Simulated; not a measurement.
# AlH3 (singlet): PBE, r2SCAN, PBE0, B3LYP, wB97M-V, B2PLYP, RPA-PBE over vertical spin and charge gaps, aug-cc-pVDZ, part 2 of 3

Gaussian basis; aug-cc-pVDZ, all electrons in the functionals, frozen cores in the correlation of double hybrids and RPA. Earlier steps stand in the parts before.

### Step 13. PBE0, charge 1, doublet

Contents of in.yaml:

```yaml
crystal:
  periodic: [false, false, false]
  atoms:
    - {symbol: Al, position_ang: [0.000000, 0.000000, 0.000000]}
    - {symbol: H, position_ang: [1.585776, 0.015051, -0.000083]}
    - {symbol: H, position_ang: [-0.805923, 1.365794, -0.002790]}
    - {symbol: H, position_ang: [-0.779853, -1.380845, 0.002873]}
basis:
  gaussian: {orbitals: aug-cc-pVDZ}
total_charge: 1
magnetization: {spin_polarized: true, initial_magnetization: 1}
hamiltonian: {xc: {name: PBE0}}
output: {forces: true, orbitals: {seedname: orbitals}}
```

On the command line:

```
$ dft run in.yaml --threads 1 --pin off --events-out ev --progress --plain --max-ram 4096MiB --backend cpu
```

Standard output:

```text
Functional definition: PBE0
  name "PBE0"
  cite "Adamo & Barone, J. Chem. Phys. 110, 6158 (1999) doi:10.1063/1.478522"
  cite "Perdew, Burke & Ernzerhof, Phys. Rev. Lett. 77, 3865 (1996) doi:10.1103/PhysRevLett.77.3865"
  parent pbe
  parameter a = 0.25
  parameter kappa = 0.804
  parameter beta = 0.06672455060314922
  exchange = (1 - a)*pbe_x(kappa = kappa, mu = beta*pi^2/3) + a*exact_x
  correlation = pbe_c(beta = beta)
522 factors; integrals over basis functions are off by at most 5.6e-4 eV
mean field evaluation 1: about -6629.7836 eV, gradient 7.3e0 eV
mean field evaluation 2: about -6630.0621 eV, gradient 4.4e0 eV
mean field evaluation 4: about -6630.3195 eV, gradient 2.2e-1 eV
mean field evaluation 8: about -6630.3185 eV, gradient 5.9e-3 eV
mean field evaluation 16: about -6630.3185 eV, gradient 6.7e-5 eV
mean field evaluation 32: about -6630.2945 eV, gradient 9.6e-1 eV
mean field -6630.31849816 eV, -243.6597106162 hartree, gradient 2.1e-6 eV, S^2 0.763045; 5 other end points of the search recorded, 0 dependent functions left out
the calculation of the forces begins
reference -6630.31851967 eV, -243.6597114065 hartree; 8, 7 occupied and 46, 47 virtual orbitals, 522 factors
Total energy: -6630.31851967 eV, -243.6597114065 hartree
Atom 0 at     0.000000     0.000000     0.000000 Å, force    -2.695347    -0.025583     0.000141 eV/Å
Atom 1 at     1.585776     0.015051    -0.000083 Å, force     1.746596     0.016578    -0.000091 eV/Å
Atom 2 at    -0.805923     1.365794    -0.002790 Å, force     0.467605     0.717893    -0.001496 eV/Å
Atom 3 at    -0.779853    -1.380845     0.002873 Å, force     0.481147    -0.708888     0.001446 eV/Å
Dipole moment:     0.304249     0.002888    -0.000016 e Å
```

Run time: 3.6 s. Hardware: 1 thread of AMD EPYC 7R13, shared host.

From the report: ⟨S²⟩ of the determinant 0.763 (pure doublet: 0.75).

From charge 0, singlet: +256.6 kcal/mol.

### Step 14. B3LYP, charge 0, singlet

in.yaml: that of step 13 with these lines changed.

```diff
@@ -9,5 +9,2 @@
   gaussian: {orbitals: aug-cc-pVDZ}
-total_charge: 1
-magnetization: {spin_polarized: true, initial_magnetization: 1}
-hamiltonian: {xc: {name: PBE0}}
-output: {forces: true, orbitals: {seedname: orbitals}}
+hamiltonian: {xc: {name: B3LYP}}
```

The command is unchanged.

Standard output, shortened:

```text
Functional definition: B3LYP
  name "B3LYP"
  cite "Stephens, Devlin, Chabalowski & Frisch, J. Phys. Chem. 98, 11623 (1994) doi:10.1021/j100096a001"
  cite "Becke, Phys. Rev. A 38, 3098 (1988) doi:10.1103/PhysRevA.38.3098"
  cite "Lee, Yang & Parr, Phys. Rev. B 37, 785 (1988) doi:10.1103/PhysRevB.37.785"
  cite "Vosko, Wilk & Nusair, Can. J. Phys. 58, 1200 (1980) doi:10.1139/p80-159"
[...]
541 factors; their error is unknown
[...]
mean field -6645.54531448 eV, -244.2192857947 hartree, gradient 1.6e-5 eV, S^2 0.000000; 0 other end points of the search recorded, 0 dependent functions left out
reference -6645.54554564 eV, -244.2192942896 hartree; 8, 8 occupied and 46, 46 virtual orbitals, 541 factors
Total energy: -6645.54554564 eV, -244.2192942896 hartree
```

Run time: 0.79 s. Hardware: 1 thread of AMD EPYC 7R13, shared host.

### Step 15. B3LYP, charge -1, doublet

in.yaml: that of step 14 with these lines changed.

```diff
@@ -9,2 +9,4 @@
   gaussian: {orbitals: aug-cc-pVDZ}
+total_charge: -1
+magnetization: {spin_polarized: true, initial_magnetization: 1}
 hamiltonian: {xc: {name: B3LYP}}
```

Same command.

Standard output, shortened:

```text
Functional definition: B3LYP
  name "B3LYP"
  cite "Stephens, Devlin, Chabalowski & Frisch, J. Phys. Chem. 98, 11623 (1994) doi:10.1021/j100096a001"
  cite "Becke, Phys. Rev. A 38, 3098 (1988) doi:10.1103/PhysRevA.38.3098"
  cite "Lee, Yang & Parr, Phys. Rev. B 37, 785 (1988) doi:10.1103/PhysRevB.37.785"
  cite "Vosko, Wilk & Nusair, Can. J. Phys. 58, 1200 (1980) doi:10.1139/p80-159"
[...]
541 factors; their error is unknown
[...]
mean field -6645.87341281 eV, -244.2313431860 hartree, gradient 1.0e-5 eV, S^2 0.751863; 9 other end points of the search recorded, 0 dependent functions left out
reference -6645.87362825 eV, -244.2313511034 hartree; 9, 8 occupied and 45, 46 virtual orbitals, 541 factors
Total energy: -6645.87362825 eV, -244.2313511034 hartree
```

Run time: 5.5 s. Hardware: 1 thread of AMD EPYC 7R13, shared host.

From the report: ⟨S²⟩ of the determinant 0.752 (pure doublet: 0.75).

From charge 0, singlet: -7.6 kcal/mol.

### Step 16. B3LYP, charge 0, triplet

in.yaml: that of step 15 with these lines changed.

```diff
@@ -9,4 +9,3 @@
   gaussian: {orbitals: aug-cc-pVDZ}
-total_charge: -1
-magnetization: {spin_polarized: true, initial_magnetization: 1}
+magnetization: {spin_polarized: true, initial_magnetization: 2}
 hamiltonian: {xc: {name: B3LYP}}
```

Same command.

Standard output, shortened:

```text
Functional definition: B3LYP
  name "B3LYP"
  cite "Stephens, Devlin, Chabalowski & Frisch, J. Phys. Chem. 98, 11623 (1994) doi:10.1021/j100096a001"
  cite "Becke, Phys. Rev. A 38, 3098 (1988) doi:10.1103/PhysRevA.38.3098"
  cite "Lee, Yang & Parr, Phys. Rev. B 37, 785 (1988) doi:10.1103/PhysRevB.37.785"
  cite "Vosko, Wilk & Nusair, Can. J. Phys. 58, 1200 (1980) doi:10.1139/p80-159"
[...]
541 factors; their error is unknown
[...]
mean field -6640.63103289 eV, -244.0386892772 hartree, gradient 6.7e-6 eV, S^2 2.005334; 4 other end points of the search recorded, 0 dependent functions left out
reference -6640.63132680 eV, -244.0387000783 hartree; 9, 7 occupied and 45, 47 virtual orbitals, 541 factors
Total energy: -6640.63132680 eV, -244.0387000783 hartree
```

Wall time 5 s (1 thread of AMD EPYC 7R13, shared host).

From the report: ⟨S²⟩ of the determinant 2.005 (pure triplet: 2.00).

From charge 0, singlet: +113.3 kcal/mol.

### Step 17. B3LYP, charge 1, doublet

in.yaml: that of step 16 with these lines changed.

```diff
@@ -9,3 +9,4 @@
   gaussian: {orbitals: aug-cc-pVDZ}
-magnetization: {spin_polarized: true, initial_magnetization: 2}
+total_charge: 1
+magnetization: {spin_polarized: true, initial_magnetization: 1}
 hamiltonian: {xc: {name: B3LYP}}
```

The command is unchanged.

Standard output, shortened:

```text
Functional definition: B3LYP
  name "B3LYP"
  cite "Stephens, Devlin, Chabalowski & Frisch, J. Phys. Chem. 98, 11623 (1994) doi:10.1021/j100096a001"
  cite "Becke, Phys. Rev. A 38, 3098 (1988) doi:10.1103/PhysRevA.38.3098"
  cite "Lee, Yang & Parr, Phys. Rev. B 37, 785 (1988) doi:10.1103/PhysRevB.37.785"
  cite "Vosko, Wilk & Nusair, Can. J. Phys. 58, 1200 (1980) doi:10.1139/p80-159"
[...]
541 factors; their error is unknown
[...]
mean field -6634.36380543 eV, -243.8083729161 hartree, gradient 5.8e-6 eV, S^2 0.761123; 5 other end points of the search recorded, 0 dependent functions left out
reference -6634.36401339 eV, -243.8083805586 hartree; 8, 7 occupied and 46, 47 virtual orbitals, 541 factors
Total energy: -6634.36401339 eV, -243.8083805586 hartree
```

Wall time 4.4 s (1 thread of AMD EPYC 7R13, shared host).

From the report: ⟨S²⟩ of the determinant 0.761 (pure doublet: 0.75).

From charge 0, singlet: +257.9 kcal/mol.

### Step 18. wB97M-V, charge 0, singlet

in.yaml: that of step 17 with these lines changed.

```diff
@@ -9,4 +9,3 @@
   gaussian: {orbitals: aug-cc-pVDZ}
-total_charge: 1
-magnetization: {spin_polarized: true, initial_magnetization: 1}
-hamiltonian: {xc: {name: B3LYP}}
+hamiltonian: {xc: {name: wB97M-V}}
+output: {forces: true, orbitals: {seedname: orbitals}}
```

The command is unchanged.

Standard output, shortened:

```text
Functional definition: wB97M-V
  name "wB97M-V"
  cite "Mardirossian & Head-Gordon, J. Chem. Phys. 144, 214110 (2016) doi:10.1063/1.4952647"
  cite "Becke, J. Chem. Phys. 107, 8554 (1997) doi:10.1063/1.475007"
  cite "Vydrov & Van Voorhis, J. Chem. Phys. 133, 244103 (2010) doi:10.1063/1.3521275"
  # Of w^i u^j: cxij and so on, Table III.
[...]
  gx(w, u) = 1 - cx + cx01*u + cx10*w
[...]
Total energy: -6643.90030232 eV, -244.1588327128 hartree
Atom 0 at     0.000000     0.000000     0.000000 Å, force     0.000001     0.000000     0.000000 eV/Å
Atom 1 at     1.585776     0.015051    -0.000083 Å, force    -0.028080    -0.000267     0.000001 eV/Å
Atom 2 at    -0.805923     1.365794    -0.002790 Å, force     0.014270    -0.024174     0.000049 eV/Å
Atom 3 at    -0.779853    -1.380845     0.002873 Å, force     0.013809     0.024441    -0.000051 eV/Å
Dipole moment:     0.000000     0.000000    -0.000000 e Å
```

Wall time 2.7 s (1 thread of AMD EPYC 7R13, shared host).

### Step 19. wB97M-V, charge -1, doublet

in.yaml: that of step 18 with these lines changed.

```diff
@@ -9,2 +9,4 @@
   gaussian: {orbitals: aug-cc-pVDZ}
+total_charge: -1
+magnetization: {spin_polarized: true, initial_magnetization: 1}
 hamiltonian: {xc: {name: wB97M-V}}
```

Same command.

Standard output:

```text
Functional definition: wB97M-V
  name "wB97M-V"
  cite "Mardirossian & Head-Gordon, J. Chem. Phys. 144, 214110 (2016) doi:10.1063/1.4952647"
  cite "Becke, J. Chem. Phys. 107, 8554 (1997) doi:10.1063/1.475007"
  cite "Vydrov & Van Voorhis, J. Chem. Phys. 133, 244103 (2010) doi:10.1063/1.3521275"
  # Of w^i u^j: cxij and so on, Table III.
  parameter omega = 0.3/bohr
  parameter cx = 0.15
  parameter cx01 = 1.007
  parameter cx10 = 0.259
  parameter css00 = 0.443
  parameter css04 = -1.437
  parameter css10 = -4.535
  parameter css20 = -3.390
  parameter css43 = 4.278
  parameter cos00 = 1.000
  parameter cos10 = 1.358
  parameter cos20 = 2.924
  parameter cos21 = -8.812
  parameter cos60 = -1.390
  parameter cos61 = 9.142
  parameter b = 6.0
  parameter c = 0.01
  gx(w, u) = 1 - cx + cx01*u + cx10*w
  gss(w, u) = css00 + css04*u^4 + css10*w + css20*w^2 + css43*w^4*u^3
  gos(w, u) = cos00 + cos10*w + (cos20 + cos21*u)*w^2 + (cos60 + cos61*u)*w^6
  exchange = spin_sum(e_x_unif_sr(omega)*gx(b97_w, b97_u_x)) + cx*exact_x_sr(omega) + exact_x_lr(omega)
  correlation = spin_sum(e_c_pw_mod_same_spin*gss(b97_w, b97_u_same))
      + integral(e_c_pw_mod_opposite_spin*gos(b97_w_opposite, b97_u_opposite)) + vv10(b, c)
522 factors; integrals over basis functions are off by at most 5.6e-4 eV
247 factors; integrals over basis functions are off by at most 1.0e-5 eV
mean field evaluation 1: about -6643.3922 eV, gradient 6.5e0 eV
mean field evaluation 2: about -6643.9835 eV, gradient 2.2e0 eV
mean field evaluation 4: about -6644.0282 eV, gradient 5.1e-1 eV
mean field evaluation 8: about -6644.0397 eV, gradient 6.9e-2 eV
mean field evaluation 16: about -6644.0400 eV, gradient 1.4e-4 eV
mean field -6644.04004971 eV, -244.1639683348 hartree, gradient 2.5e-5 eV, S^2 0.751500; 3 other end points of the search recorded, 0 dependent functions left out
the calculation of the forces begins
reference -6644.04009132 eV, -244.1639698637 hartree; 9, 8 occupied and 45, 46 virtual orbitals, 522 factors
Total energy: -6644.04009132 eV, -244.1639698637 hartree
Atom 0 at     0.000000     0.000000     0.000000 Å, force     0.000015     0.000000    -0.000000 eV/Å
Atom 1 at     1.585776     0.015051    -0.000083 Å, force     0.277746     0.002636    -0.000015 eV/Å
Atom 2 at    -0.805923     1.365794    -0.002790 Å, force    -0.141163     0.239231    -0.000489 eV/Å
Atom 3 at    -0.779853    -1.380845     0.002873 Å, force    -0.136597    -0.241867     0.000503 eV/Å
Dipole moment:    -0.000003    -0.000000     0.000000 e Å
```

Run time: 6 s. Hardware: 1 thread of AMD EPYC 7R13, shared host.

From the report: ⟨S²⟩ of the determinant 0.751 (pure doublet: 0.75).

From charge 0, singlet: -3.2 kcal/mol.

### Step 20. wB97M-V, charge 0, triplet

in.yaml: that of step 19 with these lines changed.

```diff
@@ -9,5 +9,4 @@
   gaussian: {orbitals: aug-cc-pVDZ}
-total_charge: -1
-magnetization: {spin_polarized: true, initial_magnetization: 1}
+magnetization: {spin_polarized: true, initial_magnetization: 2}
 hamiltonian: {xc: {name: wB97M-V}}
-output: {forces: true, orbitals: {seedname: orbitals}}
+output: {orbitals: {seedname: orbitals}}
```

Same command.

Standard output, shortened:

```text
Functional definition: wB97M-V
  name "wB97M-V"
  cite "Mardirossian & Head-Gordon, J. Chem. Phys. 144, 214110 (2016) doi:10.1063/1.4952647"
  cite "Becke, J. Chem. Phys. 107, 8554 (1997) doi:10.1063/1.475007"
  cite "Vydrov & Van Voorhis, J. Chem. Phys. 133, 244103 (2010) doi:10.1063/1.3521275"
  # Of w^i u^j: cxij and so on, Table III.
[...]
  gx(w, u) = 1 - cx + cx01*u + cx10*w
[...]
      + integral(e_c_pw_mod_opposite_spin*gos(b97_w_opposite, b97_u_opposite)) + vv10(b, c)
533 factors; their error is unknown
247 factors; integrals over basis functions are off by at most 1.0e-5 eV
[...]
mean field -6638.67122047 eV, -243.9666674991 hartree, gradient 4.1e-6 eV, S^2 2.005105; 1 other end points of the search recorded, 0 dependent functions left out
reference -6638.67130567 eV, -243.9666706303 hartree; 9, 7 occupied and 45, 47 virtual orbitals, 533 factors
Total energy: -6638.67130567 eV, -243.9666706303 hartree
```

Wall time 14 s (1 thread of AMD EPYC 7R13, shared host).

From the report: ⟨S²⟩ of the determinant 2.005 (pure triplet: 2.00).

From charge 0, singlet: +120.6 kcal/mol.

### Step 21. wB97M-V, charge 1, doublet

in.yaml: that of step 20 with these lines changed.

```diff
@@ -9,4 +9,5 @@
   gaussian: {orbitals: aug-cc-pVDZ}
-magnetization: {spin_polarized: true, initial_magnetization: 2}
+total_charge: 1
+magnetization: {spin_polarized: true, initial_magnetization: 1}
 hamiltonian: {xc: {name: wB97M-V}}
-output: {orbitals: {seedname: orbitals}}
+output: {forces: true, orbitals: {seedname: orbitals}}
```

Launched as before.

Standard output:

```text
Functional definition: wB97M-V
  name "wB97M-V"
  cite "Mardirossian & Head-Gordon, J. Chem. Phys. 144, 214110 (2016) doi:10.1063/1.4952647"
  cite "Becke, J. Chem. Phys. 107, 8554 (1997) doi:10.1063/1.475007"
  cite "Vydrov & Van Voorhis, J. Chem. Phys. 133, 244103 (2010) doi:10.1063/1.3521275"
  # Of w^i u^j: cxij and so on, Table III.
  parameter omega = 0.3/bohr
  parameter cx = 0.15
  parameter cx01 = 1.007
  parameter cx10 = 0.259
  parameter css00 = 0.443
  parameter css04 = -1.437
  parameter css10 = -4.535
  parameter css20 = -3.390
  parameter css43 = 4.278
  parameter cos00 = 1.000
  parameter cos10 = 1.358
  parameter cos20 = 2.924
  parameter cos21 = -8.812
  parameter cos60 = -1.390
  parameter cos61 = 9.142
  parameter b = 6.0
  parameter c = 0.01
  gx(w, u) = 1 - cx + cx01*u + cx10*w
  gss(w, u) = css00 + css04*u^4 + css10*w + css20*w^2 + css43*w^4*u^3
  gos(w, u) = cos00 + cos10*w + (cos20 + cos21*u)*w^2 + (cos60 + cos61*u)*w^6
  exchange = spin_sum(e_x_unif_sr(omega)*gx(b97_w, b97_u_x)) + cx*exact_x_sr(omega) + exact_x_lr(omega)
  correlation = spin_sum(e_c_pw_mod_same_spin*gss(b97_w, b97_u_same))
      + integral(e_c_pw_mod_opposite_spin*gos(b97_w_opposite, b97_u_opposite)) + vv10(b, c)
522 factors; integrals over basis functions are off by at most 5.6e-4 eV
247 factors; integrals over basis functions are off by at most 1.0e-5 eV
mean field evaluation 1: about -6632.1067 eV, gradient 6.8e0 eV
mean field evaluation 2: about -6632.5580 eV, gradient 1.8e0 eV
mean field evaluation 4: about -6632.5969 eV, gradient 1.3e-1 eV
mean field evaluation 8: about -6632.5955 eV, gradient 1.4e-2 eV
mean field evaluation 16: about -6632.5955 eV, gradient 4.3e-4 eV
mean field evaluation 32: about -6632.3032 eV, gradient 4.5e0 eV
mean field -6632.59554833 eV, -243.7433906663 hartree, gradient 2.1e-7 eV, S^2 0.760394; 1 other end points of the search recorded, 0 dependent functions left out
the calculation of the forces begins
reference -6632.59558384 eV, -243.7433919714 hartree; 8, 7 occupied and 46, 47 virtual orbitals, 522 factors
Total energy: -6632.59558384 eV, -243.7433919714 hartree
Atom 0 at     0.000000     0.000000     0.000000 Å, force    -2.896898    -0.027496     0.000152 eV/Å
Atom 1 at     1.585776     0.015051    -0.000083 Å, force     1.747247     0.016584    -0.000091 eV/Å
Atom 2 at    -0.805923     1.365794    -0.002790 Å, force     0.569619     0.553948    -0.001161 eV/Å
Atom 3 at    -0.779853    -1.380845     0.002873 Å, force     0.580032    -0.543037     0.001101 eV/Å
Dipole moment:     0.312794     0.002969    -0.000016 e Å
```

Run time: 12 s. Hardware: 1 thread of AMD EPYC 7R13, shared host.

From the report: ⟨S²⟩ of the determinant 0.760 (pure doublet: 0.75).

From charge 0, singlet: +260.7 kcal/mol.

### Step 22. B2PLYP, charge 0, singlet

in.yaml: that of step 21 with these lines changed.

```diff
@@ -9,5 +9,3 @@
   gaussian: {orbitals: aug-cc-pVDZ}
-total_charge: 1
-magnetization: {spin_polarized: true, initial_magnetization: 1}
-hamiltonian: {xc: {name: wB97M-V}}
-output: {forces: true, orbitals: {seedname: orbitals}}
+hamiltonian: {xc: {name: B2PLYP}}
+correlation: {electrons: outside_noble_gas}
```

Launched as before.

Standard output, shortened:

```text
Functional definition: B2PLYP
  name "B2PLYP"
  cite "Grimme, J. Chem. Phys. 124, 034108 (2006) doi:10.1063/1.2148954"
  cite "Becke, Phys. Rev. A 38, 3098 (1988) doi:10.1103/PhysRevA.38.3098"
  cite "Lee, Yang & Parr, Phys. Rev. B 37, 785 (1988) doi:10.1103/PhysRevB.37.785"
[...]
522 factors; integrals over basis functions are off by at most 5.6e-4 eV
[...]
mean field -6640.61647626 eV, -244.0381543312 hartree, gradient 1.6e-6 eV, S^2 0.000000; 0 other end points of the search recorded, 0 dependent functions left out
5 core orbitals not correlated: weight in the atoms' cores, before any rotation towards them, 1.000 or more for the frozen orbitals, at most 0.000 for the correlated occupied ones
reference -6640.61661872 eV, -244.0381595662 hartree; 3, 3 occupied and 46, 46 virtual orbitals, 522 factors
second order -2.72965177 eV of doubles, -0.00000000 eV of singles
Total energy: -6641.35362469 eV, -244.0652440363 hartree
```

It took 0.88 s on 1 thread of AMD EPYC 7R13, shared host.

(Part 2 of 3 ends here.)
